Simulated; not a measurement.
We consider hcp Ru, described by PBE (plane waves, PAW).

Run with plane-wave cutoff 520 eV, 30×30×16 k mesh (along the axes of the cell as run), Fermi–Dirac smearing of 0.059 eV, no spin polarisation, scalar-relativistic PAW data made under PBE.

Computed at the level's own relaxed cell.

Elastic tensor (GPa, Voigt notation, ions relaxed):

```
  566.8   180.6   168.1     0.0     0.0     0.0
  180.6   566.8   168.1     0.0     0.0     0.0
  168.1   168.1   640.8     0.0     0.0     0.0
    0.0     0.0     0.0   187.6     0.0     0.0
    0.0     0.0     0.0     0.0   187.6     0.0
    0.0     0.0     0.0     0.0     0.0   193.1
```

Problem. Work out the Voigt, Reuss and Hill averages of the bulk and shear moduli, Young's modulus and Poisson's ratio from the printed constants.

Solution. K_V = [C11 + C22 + C33 + 2(C12 + C13 + C23)]/9 = [1774.4 + 2 × 516.8]/9 = 312.0 GPa. G_V = [1774.4 − 516.8 + 3 × 568.3]/15 = 197.5 GPa. From the compliances S = C⁻¹, K_R = 311.4 and G_R = 196.5 GPa. Hill means: K = 311.7, G = 197.0 GPa. E = 9KG/(3K + G) = 488 GPa, ν = (3K − 2G)/(6K + 2G) = 0.24, K/G = 1.58.

Measured, for comparison: elastic constant C11 563 GPa, elastic constant C12 188 GPa, elastic constant C44 181 GPa, elastic constant C33 624 GPa (temperature not stated, not corrected to a static lattice; as tabulated in Mehl and Papaconstantopoulos (1996), arXiv:mtrl-th/9602003). Computed less measured: elastic constant C11 +0.7 %, elastic constant C33 +2.7 %; elastic constant C12 comes out below the measured value and elastic constant C44 above it. A static lattice is as a rule a little smaller and stiffer than an uncorrected measurement, which can account for part of this in the elastic constant C11, elastic constant C44, elastic constant C33.

The computed numbers hold no vibrational or temperature effects.
